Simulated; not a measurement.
# [NO3]− (nitrate): levels of theory compared

Aim: a comparison of 6 runs (CAM-B3LYP/STO-3G, SVWN5/STO-3G, UB3LYP/STO-3G, r2SCAN/STO-3G, CCSDTQ/STO-3G, CCSD(T)/STO-3G) of [NO3]− (nitrate). 

Program for the calculation: unnamed code.

9 further runs of the same task are left out: 7 that didn't finish, 2 set aside as unsound or not needed.

**What is known from experiment.**

Infrared spectroscopy of nitrate enclosed in a cationic sodium tert-butoxide cage, [Na₁₃(OtBu)₁₂]⁺, gives the antisymmetric stretch at 1401 cm⁻¹ and the out-of-plane bend at 834 cm⁻¹ [2]. With ¹⁵N these bands move down to 1369 and 815 cm⁻¹, which confirms their origin [2]. The shifts of 32 and 19 cm⁻¹ test the calculated motion of nitrogen in each mode.

Infrared spectra of UV-photolysed ices, NH₃/O₂ and a water-poor H₂O/CO₂/NH₃/O₂ mixture, show two strong nitrate bands at 1385 and 1335 cm⁻¹ once heating to 160 K has driven off the ammonia; they almost vanish in water-dominated ices [1]. In the free, trigonal planar ion the antisymmetric stretch is doubly degenerate, so the pair probably reflects a degeneracy lifted by the surroundings. A calculation on the isolated ion gives one frequency here, not two.

Raman spectroscopy of the caged ion places the symmetric stretch at 1076 cm⁻¹, unchanged by ¹⁵N [2], as expected for a mode in which nitrogen stays at rest.

All these are observed fundamentals of an ion in contact with its neighbours. Anharmonicity puts the harmonic frequencies of the stretches higher, by roughly 1 to 3%.

Sources

[1] "Origin of the 6.85 micron band near young stellar objects: The ammonium ion (NH4+) revisited" (2002, arXiv:astro-ph/0212230)
[2] "Endohedral Mixed Aggregates: Sodium Alkoxide Cages with Organic or Inorganic Central Anions and Variable Hull" (2021, doi:10.1002/chem.202100912)

This is context; the session makes no direct comparison.

## Step 1: Starting point

[NO3]−: 4 atoms, total charge -1, spin state singlet. SMILES: `O=[N+]([O-])[O-]`. The O3–N2 distance was set to 1.870 Å, away from the relaxed value.

Bond lengths: O1–N2 1.247 Å, N2–O4 1.247 Å. Angles: O1–N2–O4 120.0°. A long bond or contact: N2–O3 1.870 Å.

## Step 2: The energy at CAM-B3LYP/STO-3G (run 1)

molecule.yaml reads:

```yaml
crystal:
  periodic: [false, false, false]
  atoms:
    - symbol: O
      position_ang: [0.061293, 1.080736, 1.244094]
    - symbol: N
      position_ang: [-0.235227, 0.556696, 0.152564]
    - symbol: O
      position_ang: [0.470440, -1.113360, -0.305120]
    - symbol: O
      position_ang: [-1.002177, 1.146026, -0.633856]
basis:
  gaussian: {orbitals: STO-3G}
total_charge: -1
hamiltonian: {xc: {name: CAM-B3LYP}}
accuracy: high
```

Run with:

```bash
$ dft run molecule.yaml --threads 1 --pin off --max-ram 3480MiB --events-out events.jsonl --progress --plain --runs-dir runs
```

What it wrote:

```text
Warning: RAYON_NUM_THREADS=1 ignored (pool sized by the plan → 1); use --threads N
Functional definition: CAM-B3LYP
  name "CAM-B3LYP"
  parameter alpha = 0.19
  parameter beta = 0.46
  parameter omega = 0.33/bohr
  parameter ac = 0.81
  exchange = (1 - alpha - beta)*b88_x + beta*b88_x_sr(omega) + alpha*exact_x + beta*exact_x_lr(omega)
  correlation = (1 - ac)*vwn5_c + ac*lyp_c
368 factors; integrals over basis functions are off by at most 4.4e-8 eV
162 factors; integrals over basis functions are off by at most 6.8e-10 eV
mean field evaluation 1: about -7495.3262 eV, gradient 6.4e1 eV
mean field evaluation 2: about -7275.6468 eV, gradient 9.8e1 eV
mean field evaluation 4: about -7493.5146 eV, gradient 4.9e1 eV
mean field evaluation 8: about -7512.4427 eV, gradient 2.7e-1 eV
mean field -7512.44304502 eV, -276.0771897876 hartree, gradient 8.6e-8 eV, S^2 0.000000; 0 other end points of the search recorded, 0 dependent functions left out
reference -7512.44305395 eV, -276.0771901157 hartree; 16, 16 occupied and 4, 4 virtual orbitals, 368 factors
Total energy: -7512.44305395 eV, -276.0771901157 hartree
```

Run time: 1.3 s. Hardware: 1 thread of Arm Neoverse V1, shared host; peak memory 0.092 GiB.

## Step 3: A single-point energy at SVWN5/STO-3G (run 2)

molecule.yaml reads:

```yaml
crystal:
  periodic: [false, false, false]
  atoms:
    - {symbol: O, position_ang: [0.061293, 1.080736, 1.244094]}
    - {symbol: "N", position_ang: [-0.235227, 0.556696, 0.152564]}
    - {symbol: O, position_ang: [0.470440, -1.113360, -0.305120]}
    - {symbol: O, position_ang: [-1.002177, 1.146026, -0.633856]}
basis:
  gaussian: {orbitals: STO-3G}
total_charge: -1
hamiltonian: {xc: {name: SVWN5}}
accuracy: high
```

Run with:

```bash
$ dft run molecule.yaml --threads 1 --pin off --max-ram 3480MiB --events-out events.jsonl --progress --plain --runs-dir runs
```

What it wrote:

```text
Warning: RAYON_NUM_THREADS=1 ignored (pool sized by the plan → 1); use --threads N
Functional definition: SVWN5
  name "SVWN5"
  exchange = slater_x
  correlation = vwn5_c
368 factors; integrals over basis functions are off by at most 4.4e-8 eV
mean field evaluation 1: about -7446.2229 eV, gradient 5.9e1 eV
mean field evaluation 2: about -7212.2042 eV, gradient 7.0e1 eV
mean field evaluation 4: about -7428.8934 eV, gradient 4.0e1 eV
mean field evaluation 8: about -7460.5791 eV, gradient 2.4e-1 eV
mean field evaluation 16: about -7448.3118 eV, gradient 2.6e1 eV
mean field -7460.57939749 eV, -274.1712358954 hartree, gradient 3.9e-8 eV, S^2 0.000000; 0 other end points of the search recorded, 0 dependent functions left out
reference -7460.57939833 eV, -274.1712359262 hartree; 16, 16 occupied and 4, 4 virtual orbitals, 368 factors
Total energy: -7460.57939833 eV, -274.1712359262 hartree
```

Run time: 0.72 s. Hardware: 1 thread of Arm Neoverse V1, shared host.

Runs 3 to 4 aren't shown in full; the table further down has their settings and results.

## Step 4: A single-point energy at CCSDTQ/STO-3G (run 5)

job.yaml reads:

```yaml
crystal:
  periodic: [false, false, false]
  atoms:
    - {symbol: O, position_ang: [0.061293, 1.080736, 1.244094]}
    - {symbol: N, position_ang: [-0.235227, 0.556696, 0.152564]}
    - {symbol: O, position_ang: [0.470440, -1.113360, -0.305120]}
    - {symbol: O, position_ang: [-1.002177, 1.146026, -0.633856]}
basis:
  gaussian: {orbitals: STO-3G}
accuracy: high
correlation: {method: ccsdtq, frozen_orbitals: {"N": 1, O: 1}}
scf: {omitted_lower_state_checks: [cluster_reference, increment]}
total_charge: -1
```

Run with:

```bash
$ dft run job.yaml --threads 1 --pin off --max-ram 3480MiB --events-out events.jsonl --progress --plain --runs-dir runs
```

What it wrote:

```text
Warning: RAYON_NUM_THREADS=1 ignored (pool sized by the plan → 1); use --threads N
[... 13 lines left out ...]
4 core orbitals not correlated: weight in the atoms' cores, before any rotation towards them, 1.000 or more for the frozen orbitals, at most 0.000 for the correlated occupied ones
[... 60 lines left out ...]
Total energy: -7486.59562793 eV, -275.1273147297 hartree
Checks for a lower state left out: cluster_reference, increment
```

Run time: 53 s. Hardware: 1 thread of Arm Neoverse V1, shared host; peak memory 1.1 GiB.

## Step 5: A single-point energy at CCSD(T)/STO-3G (run 6)

in.yaml reads:

```yaml
crystal:
  periodic: [false, false, false]
  atoms:
    - {symbol: O, position_ang: [0.061293, 1.080736, 1.244094]}
    - {symbol: "N", position_ang: [-0.235227, 0.556696, 0.152564]}
    - {symbol: O, position_ang: [0.470440, -1.113360, -0.305120]}
    - {symbol: O, position_ang: [-1.002177, 1.146026, -0.633856]}
basis:
  gaussian:
    orbitals: STO-3G
total_charge: -1
correlation:
  method: ccsd_t
  frozen_orbitals: {"N": 1, O: 1}
accuracy: high
scf:
  omitted_lower_state_checks: [cluster_reference, increment]
```

Run with:

```bash
$ dft run in.yaml --threads 1 --pin off --max-ram 3480MiB --events-out events.jsonl --progress --plain --runs-dir runs
```

What it wrote:

```text
Warning: RAYON_NUM_THREADS=1 ignored (pool sized by the plan → 1); use --threads N
[... 13 lines left out ...]
4 core orbitals not correlated: weight in the atoms' cores, before any rotation towards them, 1.000 or more for the frozen orbitals, at most 0.000 for the correlated occupied ones
[... 39 lines left out ...]
Total energy: -7486.46744109 eV, -275.1226039502 hartree
Checks for a lower state left out: cluster_reference, increment
```

It took 0.3 s on 1 thread of Arm Neoverse V1, shared host.

## Step 6: The series

| run | level | frozen core orbitals | energy (Eh) | wall time |
| --- | --- | --- | --- | --- |
| 1 | CAM-B3LYP/STO-3G | – | -276.077190 | 1.3 s |
| 2 | SVWN5/STO-3G | – | -274.171236 | 0.72 s |
| 3 | UB3LYP/STO-3G | – | -276.202445 | 6.3 s |
| 4 | r2SCAN/STO-3G | – | -276.147792 | 2.5 s |
| 5 | CCSDTQ/STO-3G | 4 | -275.127315 | 53 s |
| 6 | CCSD(T)/STO-3G | 4 | -275.122604 | 0.3 s |

## Step 7: What came out

| quantity | value |
| --- | --- |
| run 6: total energy | -275.12260 Eh |
| run 6: correlation energy (4 core orbitals frozen) | -226.8 mEh |
| run 6: (T) correction | -16.14 mEh |
| run 6: T1 diagnostic | 0.030 |

In words: Totals of different functionals can't be ranked against each other. In runs 5, 6 the log says that unrestricted orbitals would lower the reference, so the values rest on an unstable closed-shell determinant (other closed-shell runs at this shape may share the fault). In runs 1, 2, 3, 4, 5, 6 the basis is minimal, so the values are rough. Spin contamination of the reference: run 3 ⟨S²⟩ = 0.40. All runs together took 65 s, the longest 53 s.
